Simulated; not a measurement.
# AlH₂− (singlet): one geometry, many settings at distance Al1–H2 = 2.284 Å, part 2 of 2

Gaussian basis; the settings change from run to run. The steps go on from the part before.

### Step 6. MRCISD+Q(6,7)/6-31G*

The input, in.yaml:

```yaml
crystal:
  periodic: [false, false, false]
  atoms:
    - {symbol: Al, position_ang: [0.000000, -0.095072, 0.014830]}
    - {symbol: H, position_ang: [0.000000, 1.474209, -1.644692]}
    - {symbol: H, position_ang: [0.000000, 1.070769, 1.247710]}
basis:
  gaussian: {orbitals: "6-31G*"}
total_charge: -1
correlation: {method: fic_mrcisd_q, electrons: outside_noble_gas, active_space: {window: {electrons: 6, orbitals: 7}}}
accuracy: high
```

Started as:

```console
> dft run in.yaml --threads 1 --pin off --events-out ev --progress --plain --max-ram 2393MiB
```

Output:

```text
Functional definition: HF
  name "HF"
  cite "Fock, Z. Phys. 61, 126 (1930) doi:10.1007/BF01340294"
  parent pbe
  exchange = exact_x
  correlation = 0
397 factors; integrals over basis functions are off by at most 2.4e-9 eV
mean field evaluation 1: about -6611.2349 eV, gradient 7.7e0 eV
mean field evaluation 2: about -6611.2361 eV, gradient 7.7e0 eV
mean field evaluation 4: about -6611.7355 eV, gradient 6.1e-1 eV
mean field evaluation 8: about -6611.7402 eV, gradient 1.0e-3 eV
mean field -6611.74020250 eV, -242.9769708433 hartree, gradient 4.5e-9 eV, S^2 0.000000; 0 other end points of the search recorded, 0 dependent functions left out; unrestricted orbitals would lower it
reference -6611.74020250 eV, -242.9769708433 hartree; 8, 8 occupied and 15, 15 virtual orbitals, 397 factors
state -6613.23296517 eV, -243.0318288597 hartree
contracted CI cycle   1: correlation 0.00000000 eV, 0.0000000000 hartree, residual 5.10e0 eV
contracted CI cycle   2: correlation -0.69876346 eV, -0.0256790835 hartree, residual 1.40e0 eV
contracted CI cycle   3: correlation -0.74783473 eV, -0.0274824194 hartree, residual 3.24e-1 eV
contracted CI cycle   4: correlation -0.75049452 eV, -0.0275801648 hartree, residual 1.12e-1 eV
contracted CI cycle   5: correlation -0.75079780 eV, -0.0275913101 hartree, residual 3.66e-2 eV
contracted CI cycle   6: correlation -0.75082782 eV, -0.0275924136 hartree, residual 1.20e-2 eV
contracted CI cycle   7: correlation -0.75083151 eV, -0.0275925490 hartree, residual 3.96e-3 eV
contracted CI cycle   8: correlation -0.75083189 eV, -0.0275925630 hartree, residual 1.19e-3 eV
contracted CI cycle   9: correlation -0.75083192 eV, -0.0275925643 hartree, residual 3.51e-4 eV
contracted CI cycle  10: correlation -0.75083193 eV, -0.0275925644 hartree, residual 1.06e-4 eV
contracted CI cycle  11: correlation -0.75083193 eV, -0.0275925644 hartree, residual 3.21e-5 eV
contracted CI cycle  12: correlation -0.75083193 eV, -0.0275925644 hartree, residual 9.60e-6 eV
state -6613.23296517 eV, -243.0318288597 hartree; corrected -6614.00250488 eV, -243.0601089226 hartree
Total energy: -6614.00250488 eV, -243.0601089226 hartree
```

Run time: 2.3 s. Hardware: 1 thread of Arm Neoverse V1, shared host.

From the report: 625 determinants; active occupations 1.98, 1.95, 1.90, 0.07, 0.07, 0.03, 0.01.

### Step 7. CCSDT(Q)/B on RHF/6-31G

The input, in.yaml:

```yaml
crystal:
  periodic: [false, false, false]
  atoms:
    - {symbol: Al, position_ang: [0.000000, -0.095072, 0.014830]}
    - {symbol: H, position_ang: [0.000000, 1.474209, -1.644692]}
    - {symbol: H, position_ang: [0.000000, 1.070769, 1.247710]}
basis:
  gaussian: {orbitals: 6-31G, point_charges: [{charge: -0.50, position_ang: [4.703, 0.255, -0.574]}]}
total_charge: -1
magnetization: {spin_polarized: false}
correlation: {method: ccsdt_q_b, electrons: valence}
scf: {omitted_lower_state_checks: [cluster_reference]}
```

Same command.

Output:

```text
Functional definition: HF
  name "HF"
  cite "Fock, Z. Phys. 61, 126 (1930) doi:10.1007/BF01340294"
  parent pbe
  exchange = exact_x
  correlation = 0
these checks for a lower state are left out or cut short: cluster_reference
343 factors; integrals over basis functions are off by at most 6.0e-8 eV
mean field evaluation 1: about -6609.6672 eV, gradient 6.8e0 eV
mean field evaluation 2: about -6609.6677 eV, gradient 6.8e0 eV
mean field evaluation 4: about -6610.0988 eV, gradient 5.2e-1 eV
mean field evaluation 8: about -6610.1027 eV, gradient 5.1e-4 eV
mean field -6610.10266738 eV, -242.9167925376 hartree, gradient 4.6e-6 eV, S^2 0.000000; 0 other end points of the search recorded, 0 dependent functions left out; unrestricted orbitals would lower it
5 core orbitals not correlated: weight in the atoms' cores, before any rotation towards them, 1.000 or more for the frozen orbitals, at most 0.000 for the correlated occupied ones
reference -6610.10266738 eV, -242.9167925376 hartree; 3, 3 occupied and 9, 9 virtual orbitals, 343 factors
second order -1.12141223 eV of doubles, -0.00000000 eV of singles
cycle   1  -1.46240365 eV  change   -3.4e-1 eV  update   7.1e-2
cycle   2  -1.71878131 eV  change   -2.6e-1 eV  update   3.6e-2
cycle   3  -1.73247679 eV  change   -1.4e-2 eV  update   9.8e-3
cycle   4  -1.73532395 eV  change   -2.8e-3 eV  update   3.2e-3
cycle   5  -1.73541385 eV  change   -9.0e-5 eV  update   1.4e-3
cycle   6  -1.73497033 eV  change    4.4e-4 eV  update   5.3e-4
cycle   7  -1.73522844 eV  change   -2.6e-4 eV  update   1.6e-4
cycle   8  -1.73518472 eV  change    4.4e-5 eV  update   6.3e-5
cycle   9  -1.73514280 eV  change    4.2e-5 eV  update   2.7e-5
cycle  10  -1.73515941 eV  change   -1.7e-5 eV  update   1.2e-5
cycle  11  -1.73516309 eV  change   -3.7e-6 eV  update   5.7e-6
cycle  12  -1.73516001 eV  change    3.1e-6 eV  update   2.9e-6
cycle  13  -1.73515844 eV  change    1.6e-6 eV  update   1.2e-6
cycle  14  -1.73515905 eV  change   -6.1e-7 eV  update   6.1e-7
perturbative correction -0.00128030 eV, -0.0000470501 hartree
Total energy: -6611.83910673 eV, -242.9806055067 hartree
Checks for a lower state left out: cluster_reference
```

Run time: 0.18 s. Hardware: 1 thread of Arm Neoverse V1, shared host.

From the report: correlation -1.7364 eV; T1 0.021; largest double amplitude 0.10.

### Step 8. CASSCF(4,3)/6-31++G**

The input, in.yaml:

```yaml
crystal:
  periodic: [false, false, false]
  atoms:
    - {symbol: Al, position_ang: [0.000000, -0.095072, 0.014830]}
    - {symbol: H, position_ang: [0.000000, 1.474209, -1.644692]}
    - {symbol: H, position_ang: [0.000000, 1.070769, 1.247710]}
basis:
  gaussian: {orbitals: "6-31++G**"}
total_charge: -1
correlation: {active_space: {window: {electrons: 4, orbitals: 3}, states: [{multiplicity: 1, weights: [0.5, 1, 0.5, 1]}]}}
```

Launched as before.

Output:

```text
Functional definition: HF
  name "HF"
  cite "Fock, Z. Phys. 61, 126 (1930) doi:10.1007/BF01340294"
  parent pbe
  exchange = exact_x
  correlation = 0
547 factors; integrals over basis functions are off by at most 2.4e-7 eV
mean field evaluation 1: about -6611.4512 eV, gradient 8.2e0 eV
mean field evaluation 2: about -6611.4530 eV, gradient 8.2e0 eV
mean field evaluation 4: about -6612.0485 eV, gradient 8.3e-1 eV
mean field evaluation 8: about -6612.0618 eV, gradient 1.8e-3 eV
mean field -6612.06184328 eV, -242.9887909241 hartree, gradient 5.8e-6 eV, S^2 0.000000; 0 other end points of the search recorded, 0 dependent functions left out
reference -6612.06184328 eV, -242.9887909241 hartree; 8, 8 occupied and 27, 27 virtual orbitals, 547 factors
state -6611.77870205 eV, -242.9783856757 hartree
state -6609.91480627 eV, -242.9098887691 hartree
state -6608.06324446 eV, -242.8418451278 hartree
state -6607.64226106 eV, -242.8263742730 hartree
Total energy: -6609.15934686 eV, -242.8821261480 hartree
```

It took 0.39 s on 1 thread of Arm Neoverse V1, shared host.

From the report: 9 determinants; active occupations (of the averaged states) 1.76, 1.17, 1.07.

### Step 9. HF/def2-mTZVP

The input, in.yaml:

```yaml
crystal:
  periodic: [false, false, false]
  atoms:
    - {symbol: Al, position_ang: [0.000000, -0.095072, 0.014830]}
    - {symbol: H, position_ang: [0.000000, 1.474209, -1.644692]}
    - {symbol: H, position_ang: [0.000000, 1.070769, 1.247710]}
basis:
  gaussian: {orbitals: def2-mTZVP}
total_charge: -1
magnetization: {spin_polarized: false}
hamiltonian: {xc: hf}
accuracy: high
scf: {lower_state_search: light}
output: {orbitals: {seedname: orbitals}}
```

Launched as before.

Output:

```text
Functional definition: HF
  name "HF"
  cite "Fock, Z. Phys. 61, 126 (1930) doi:10.1007/BF01340294"
  parent pbe
  exchange = exact_x
  correlation = 0
471 factors; integrals over basis functions are off by at most 3.3e-9 eV
mean field evaluation 1: about -6611.7839 eV, gradient 8.2e0 eV
mean field evaluation 2: about -6611.7845 eV, gradient 8.2e0 eV
mean field evaluation 4: about -6612.2922 eV, gradient 8.4e-1 eV
mean field evaluation 8: about -6612.2999 eV, gradient 7.0e-4 eV
mean field -6612.29986047 eV, -242.9975378944 hartree, gradient 1.2e-8 eV, S^2 0.000000; 0 other end points of the search recorded, 0 dependent functions left out
reference -6612.29986047 eV, -242.9975378944 hartree; 8, 8 occupied and 20, 20 virtual orbitals, 471 factors
Total energy: -6612.29986047 eV, -242.9975378944 hartree
```

It took 0.15 s on 1 thread of Arm Neoverse V1, shared host.

### Step 10. MP2 on RHF/pcseg-2

The input, in.yaml:

```yaml
crystal:
  periodic: [false, false, false]
  atoms:
    - {symbol: Al, position_ang: [0.000000, -0.095072, 0.014830]}
    - {symbol: H, position_ang: [0.000000, 1.474209, -1.644692]}
    - {symbol: H, position_ang: [0.000000, 1.070769, 1.247710]}
basis:
  gaussian: {orbitals: pcseg-2}
total_charge: -1
magnetization: {spin_polarized: false}
correlation: {method: mp2, electrons: all}
output: {forces: true}
```

Launched as before.

Output:

```text
Functional definition: HF
  name "HF"
  cite "Fock, Z. Phys. 61, 126 (1930) doi:10.1007/BF01340294"
  parent pbe
  exchange = exact_x
  correlation = 0
370 factors; integrals over basis functions are off by at most 9.4e-4 eV
mean field evaluation 1: about -6611.8206 eV, gradient 8.8e0 eV
mean field evaluation 2: about -6611.8257 eV, gradient 8.8e0 eV
mean field evaluation 4: about -6612.4164 eV, gradient 9.0e-1 eV
mean field evaluation 8: about -6612.4255 eV, gradient 6.3e-3 eV
mean field -6612.42545412 eV, -243.0021533761 hartree, gradient 1.3e-6 eV, S^2 0.000000; 0 other end points of the search recorded, 0 dependent functions left out; unrestricted orbitals would lower it
mean field evaluation 16: about -6612.4158 eV, gradient 3.2e0 eV
reference -6612.42545412 eV, -243.0021533761 hartree; 8, 8 occupied and 54, 54 virtual orbitals, 370 factors
second order -4.18856457 eV of doubles, -0.00000000 eV of singles
the calculation of the forces begins
Total energy: -6616.61401870 eV, -243.1560802850 hartree
Atom 0 at     0.000000    -0.095072     0.014830 Å, force    -0.000000     1.192502    -0.822163 eV/Å
Atom 1 at     0.000000     1.474209    -1.644692 Å, force     0.000000    -0.993559     1.103133 eV/Å
Atom 2 at     0.000000     1.070769     1.247710 Å, force    -0.000000    -0.198943    -0.280970 eV/Å
Dipole moment:     0.000000    -0.486430     0.480493 e Å
```

It took 0.45 s on 1 thread of Arm Neoverse V1, shared host.

### Step 11. All runs side by side

```csv
level,correlated,functions,energy (eV),time
"CASCI(4,5)/STO-3G (mean of several states)",,11,-6521.9922,0.06 s
CCSDT on RHF/6-31G,outside noble gas,17,-6613.1854,0.39 s
CCSD/def2-TZVP (on B3LYP orbitals),outside noble gas,49,-6615.4380,0.75 s
CCSDT on UHF/def2-mTZVP,valence,28,-6614.4369,2 s
"MRCISD+Q(6,7)/6-31G*",outside noble gas,23,-6614.0025,2.3 s
CCSDT(Q)/B on RHF/6-31G (beside a point charge),valence,17,-6611.8391,0.18 s
"CASSCF(4,3)/6-31++G** (mean of several states)",,35,-6609.1593,0.39 s
HF/def2-mTZVP,,28,-6612.2999,0.15 s
MP2 on RHF/pcseg-2,all,62,-6616.6140,0.45 s
```

### Step 12. What came out

What follows sums up all 2 parts.

| quantity | value |
| --- | --- |
| runs | 9 |
| quickest | CASCI(4,5)/STO-3G (mean of several states), 0.06 s |
| slowest | MRCISD+Q(6,7)/6-31G*, 2.3 s |

Total energies in different bases, with other cores or another treatment of relativity can't be set against each other. MRCISD+Q(6,7)/6-31G* took 38 times as long as CASCI(4,5)/STO-3G (mean of several states); the jobs differ in more than the method.
